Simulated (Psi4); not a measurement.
**CH4O (methanol) at M06-L/def2-TZVP**

What is the vertical ionisation energy of CH4O (methanol) at M06-L/def2-TZVP? The job is set up through a Python script.

The calculation is run with Psi4 1.11.

1 further run of the same task is left out (it didn't finish).

**What was measured.**

NIST CCCBDB quotes, for the gas: vertical ionisation energy 10.96 eV; dipole moment 1.7 D.

The results are compared with them further down.

### Step 1. The molecule

The species is CH4O (6 atoms), meant as a singlet with charge 0. As SMILES, `CO`. Geometry: relaxed at PBE0-D4/def2-TZVP.

Bond lengths: C1–O2 1.409 Å, C1–H3 1.090 Å, C1–H4 1.097 Å, C1–H5 1.097 Å, O2–H6 0.959 Å. Angles: C1–O2–H6 108.5°, O2–C1–H3 107.0°, O2–C1–H4 112.4°, O2–C1–H5 112.4°, H3–C1–H4 108.1°, H3–C1–H5 108.1°, H4–C1–H5 108.6°.

### Step 2. A single-point energy at M06-L/def2-TZVP

Contents of ch4o.py:

```python
import psi4

psi4.set_memory('1600 MB')
psi4.set_num_threads(1)
psi4.set_output_file('run.log', False)

m = psi4.geometry("""
0 1
C     -0.088400    -0.207400    -0.275700
O     -0.165000     0.316500     1.030100
H     -0.864700    -0.968400    -0.360900
H      0.878800    -0.683600    -0.479200
H     -0.272700     0.554400    -1.043400
H      0.512100     0.988500     1.129100
units angstrom
symmetry c1
""")

psi4.set_options({
    'basis': 'def2-TZVP',
    'puream': True,
    'e_convergence': 1e-09,
    'd_convergence': 1e-08,
    'scf_type': 'pk',
    'dft_radial_points': 99,
    'dft_spherical_points': 590,
})

energy_value, wavefunction = psi4.energy("M06-L", molecule=m, return_wfn=True)
psi4.oeprop(wavefunction, "LOWDIN_CHARGES", "MAYER_INDICES", "WIBERG_LOWDIN_INDICES", title="M06-L")
print(f'total energy {energy_value:.8f} hartree = {energy_value * 27.211386:.5f} eV')
```

The run is started by

```console
$ python ch4o.py
```

run.log:

```text
[...]
  Running in c1 symmetry.
[...]
  Nuclear repulsion =   40.458002606553038
[...]
  Multiplicity = 1
[...]
  Nalpha       = 9
  Nbeta        = 9
[...]
    Number of basis functions: 86
[...]
   @RKS iter   1:  -115.50597037331642   -2.67932e-01   8.66607e-03 DIIS/ADIIS
[...]
   @RKS iter  11:  -115.74890996185236   -2.94165e-12   7.99177e-09 DIIS
[...]
    Orbital Energies [Eh]
    ---------------------
    Doubly Occupied:
       1A    -18.962637     2A    -10.088274     3A     -0.993720
       4A     -0.644865     5A     -0.473065     6A     -0.401245
       7A     -0.389639     8A     -0.301478     9A     -0.237465
[...]
  @RKS Final Energy:  -115.74890996185236
   => Energetics <=
    Nuclear Repulsion Energy =             40.4580026065530376
    One-Electron Energy =                -237.3276711579002551
    Two-Electron Energy =                  96.6431624888338092
    DFT Exchange-Correlation Energy =     -15.5224038993389595
    Empirical Dispersion Energy =           0.0000000000000000
    VV10 Nonlocal Energy =                  0.0000000000000000
    Total Energy =                       -115.7489099618523625
[...]
 Multipole Moments:
 ------------------------------------------------------------------------------------
     Multipole            Electronic (a.u.)      Nuclear  (a.u.)        Total (a.u.)
 ------------------------------------------------------------------------------------
 L = 1.  Multiply by 2.5417464519 to convert [e a0] to [Debye]
 Dipole X            :         -0.2078428            0.6406786            0.4328358
 Dipole Y            :          0.6106324           -0.3895885            0.2210439
 Dipole Z            :          1.7628689           -2.1569239           -0.3940550
 Magnitude           :                                                    0.6256889
[...]
```

On the terminal:

```text
total energy -115.74890996 hartree = -3149.68827 eV
```

It took 77 s on 1 thread of Intel Xeon Platinum 8259CL at 2.50GHz (Skylake/Cascade Lake), shared host; peak memory 0.98 GiB.

### Step 3. The doublet cation: energy and forces at UM06-L/def2-TZVP

Contents of calc.py:

```python
import psi4

psi4.set_memory('1600 MB')
psi4.set_num_threads(1)
psi4.set_output_file('psi4.out', False)

molecule = psi4.geometry("""
1 2
C
O 1 1.409061
H 1 1.090423 2 107.04901
H 1 1.097112 3 108.07198 2 121.29757
H 1 1.097119 3 108.07886 4 117.4041
H 2 0.959088 1 108.52949 3 179.86841
units angstrom
symmetry c1
no_reorient
no_com
""")

options = {'basis': 'def2-TZVP', 'reference': 'uks', 'puream': True, 'e_convergence': 1e-09, 'd_convergence': 1e-08, 'scf_type': 'pk', 'dft_radial_points': 99, 'dft_spherical_points': 590, 'maxiter': 100}
psi4.set_options(options)

e = psi4.gradient('m06-l', molecule=molecule)
print('gradient / Eh bohr^-1')
print(e.np.round(6))
```

The run is started by

```console
$ python calc.py
```

psi4.out (excerpt; [...] marks lines left out):

```text
[...]
  Running in c1 symmetry.
[...]
  Nuclear repulsion =   40.457995425387161
[...]
  Multiplicity = 2
[...]
  Nalpha       = 9
  Nbeta        = 8
[...]
    Number of basis functions: 86
[...]
   @UKS iter   1:  -115.25819357087995   -2.01558e-02   5.37907e-03 ADIIS/DIIS
[...]
   @UKS iter  12:  -115.35696879743949   -6.12488e-12   5.05811e-09 DIIS
[...]
   @S^2 Observed:                7.545530555E-01
[...]
  @UKS Final Energy:  -115.35696879743949
   => Energetics <=
    Nuclear Repulsion Energy =             40.4579954253871605
    One-Electron Energy =                -231.0238222321057719
    Two-Electron Energy =                  90.3691084604212307
    DFT Exchange-Correlation Energy =     -15.1602504511421117
    Empirical Dispersion Energy =           0.0000000000000000
    VV10 Nonlocal Energy =                  0.0000000000000000
    Total Energy =                       -115.3569687974394924
[...]
 Multipole Moments:
 ------------------------------------------------------------------------------------
     Multipole            Electronic (a.u.)      Nuclear  (a.u.)        Total (a.u.)
 ------------------------------------------------------------------------------------
 L = 1.  Multiply by 2.5417464519 to convert [e a0] to [Debye]
 Dipole X            :          0.0005998           -0.0017410           -0.0011412
 Dipole Y            :         -0.0683947           -0.6844986           -0.7528933
 Dipole Z            :          1.7925770           -2.1785384           -0.3859614
 Magnitude           :                                                    0.8460590
[...]
  -Total Gradient:
     Atom            X                  Y                   Z
    ------   -----------------  -----------------  -----------------
       1        0.000174706659    -0.042903205093    -0.014965407338
       2       -0.000071179320    -0.012201206605     0.034450215394
       3       -0.000078129386     0.001041374891    -0.002932740765
       4        0.003810573724     0.015090545798    -0.001215002403
       5       -0.003895015946     0.015049013597    -0.001190000329
       6        0.000055057242     0.023966004018    -0.014166564701
[...]
```

The script printed:

```text
gradient / Eh bohr^-1
[[ 1.7500e-04 -4.2903e-02 -1.4965e-02]
 [-7.1000e-05 -1.2201e-02  3.4450e-02]
 [-7.8000e-05  1.0410e-03 -2.9330e-03]
 [ 3.8110e-03  1.5091e-02 -1.2150e-03]
 [-3.8950e-03  1.5049e-02 -1.1900e-03]
 [ 5.5000e-05  2.3966e-02 -1.4167e-02]]
```

It took 79 s on 1 thread of Intel Xeon Platinum 8259CL at 2.50GHz (Skylake/Cascade Lake), shared host; peak memory 0.98 GiB.

### Step 4. What came out

Level: M06-L/def2-TZVP.

```
                                          quantity          value
                        singlet CH4O: total energy  -115.74891 Eh
                       singlet CH4O: dipole moment         1.59 D
                         singlet CH4O: HOMO energy       -6.46 eV
                         singlet CH4O: LUMO energy        1.09 eV
                       singlet CH4O: HOMO–LUMO gap        7.55 eV
                      doublet cation: total energy  -115.35697 Eh
doublet cation: HOMO energy (highest over α and β)      -16.78 eV
 doublet cation: LUMO energy (lowest over α and β)      -14.80 eV
                              doublet cation: ⟨S²⟩          0.755
          doublet cation: largest force on an atom     2.337 eV/Å
vertical ionisation energy (to the doublet cation)      10.665 eV
```

What this shows: The vertical ionisation energy comes to 10.67 eV (1029 kJ/mol). −ε(HOMO) before ionisation, 6.46 eV, is 4.20 eV below this ionisation energy. The measured vertical value is 10.96 eV (NIST CCCBDB): this level is 0.29 eV (2.7 %) too low. At M06-L/def2-TZVP: The measured dipole moment is 1.70 D (NIST CCCBDB); the computed value is 0.11 D (6 %) too low.
